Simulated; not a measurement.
**AlHO (singlet): inputs that go wrong at distance Al1–H3 = 2.134 Å**

3 inputs are run for AlHO (singlet) as typed; the log has to tell whether the result can be used and what must change.

Method: the settings change from run to run; program: unnamed code, Gaussian basis.

24 further runs of the same task are left out: 6 for a known fault of the program, 2 for a mislabelled method, 9 that didn't finish, 7 set aside as unsound or not needed.

## 1. The geometry

The geometry derives from a PBE0/def2-TZVP stationary point (not a proven minimum). One bond is set to the value named and the two fragments are kept rigid.

3 atoms, charge 0, spin multiplicity 1.

Atoms are counted from 1 here; the program's logs count them from 0.

Bond lengths: Al1–O2 1.594 Å.

## 2. Try 1

in.yaml

```yaml
crystal:
  periodic: [false, false, false]
  atoms:
    - {symbol: Al, position_ang: [0.000000, 0.000000, -0.180084]}
    - {symbol: O, position_ang: [0.000000, 0.000000, -1.773832]}
    - {symbol: H, position_ang: [0.000000, 0.000000, 1.953916]}
basis:
  gaussian: {orbitals: 6-31G}
correlation: {method: fic_mrcisd_q, electrons: all, active_space: {window: {electrons: 2, orbitals: 2}, states: [{multiplicity: 1, irrep: 12, weights: [1]}]}}
```

The run is started by

```sh
$ dft run in.yaml --threads 1 --pin off --events-out ev --progress --plain --max-ram 2393MiB
```

Standard output:

```text
Functional definition: HF
  name "HF"
  cite "Fock, Z. Phys. 61, 126 (1930) doi:10.1007/BF01340294"
  parent pbe
  exchange = exact_x
  correlation = 0
447 factors; integrals over basis functions are off by at most 1.1e-7 eV
mean field evaluation 1: about -8624.4855 eV, gradient 5.2e1 eV
mean field evaluation 2: about -8624.4902 eV, gradient 5.2e1 eV
mean field evaluation 4: about -8631.2825 eV, gradient 4.0e0 eV
mean field evaluation 8: about -8631.3834 eV, gradient 2.4e-3 eV
mean field -8631.38338165 eV, -317.1974887138 hartree, gradient 3.0e-6 eV, S^2 0.000000; 0 other end points of the search recorded, 0 dependent functions left out; unrestricted orbitals would lower it
reference -8631.38338165 eV, -317.1974887138 hartree; 11, 11 occupied and 13, 13 virtual orbitals, 447 factors
Error: the irrep 12 is not accepted for these orbitals, which take A1, B1, B2, A2, or 1 to 4
```

It took 0.18 s on 1 thread of Arm Neoverse V1, shared host.

Diagnosis: The run stopped with an error. The symmetry label isn't in the molecule's group. Cure: name an irrep that the log lists.

## 3. Try 2

in.yaml

```yaml
crystal:
  periodic: [false, false, false]
  atoms:
    - {symbol: Al, position_ang: [0.000000, 0.000000, -0.180084]}
    - {symbol: O, position_ang: [0.000000, 0.000000, -1.773832]}
    - {symbol: H, position_ang: [0.000000, 0.000000, 1.953916]}
basis:
  gaussian: {orbitals: STO-3G}
magnetization: {spin_polarized: false}
correlation: {method: sc_nevpt2, electrons: outside_noble_gas}
```

The command is unchanged.

Standard output:

```text
Error: this correlation method needs an active space: name one as the reference
```

Wall time 0.03 s (1 thread of Arm Neoverse V1, shared host).

Diagnosis: The run was refused. This method needs an active space and has none. To mend it, add an active_space block.

## 4. Try 3

in.yaml

```yaml
crystal:
  periodic: [false, false, false]
  atoms:
    - {symbol: Al, position_ang: [0.000000, 0.000000, -0.180084]}
    - {symbol: O, position_ang: [0.000000, 0.000000, -1.773832]}
    - {symbol: H, position_ang: [0.000000, 0.000000, 1.953916]}
basis:
  gaussian: {orbitals: def2-SVP}
magnetization: {spin_polarized: false, initial_magnetization: 1}
hamiltonian: {pseudopotentials: {relativity: scalar}}
correlation: {method: fic_mrcisd_q, electrons: outside_noble_gas, active_space: {window: {electrons: 4, orbitals: 6}, states: [{multiplicity: 1, weights: [1, 1, 1]}]}}
scf: {lower_state_search: off}
```

The command is unchanged.

Standard output:

```text
Error: a molecule whose nuclei and cores have a total charge of 22 cannot have a net charge of 0 together with 1 unpaired electrons
```

It took 0.03 s on 1 thread of Arm Neoverse V1, shared host.

Diagnosis: The run was refused. The number of unpaired electrons doesn't fit the electron count. Cure: make charge and initial_magnetization agree.

## 5. How the runs ended

```tsv
try	level	ended	cause	time
1	MRCISD+Q(2,2)/6-31G	stopped by an error	the symmetry label isn't in the molecule's group	0.18 s
2	'sc_nevpt2'/STO-3G	refused	this method needs an active space and has none	0.03 s
3	MRCISD+Q(4,6)/def2-SVP	refused	the number of unpaired electrons doesn't fit the electron count	0.03 s
```

1 stopped by an error, 2 refused.
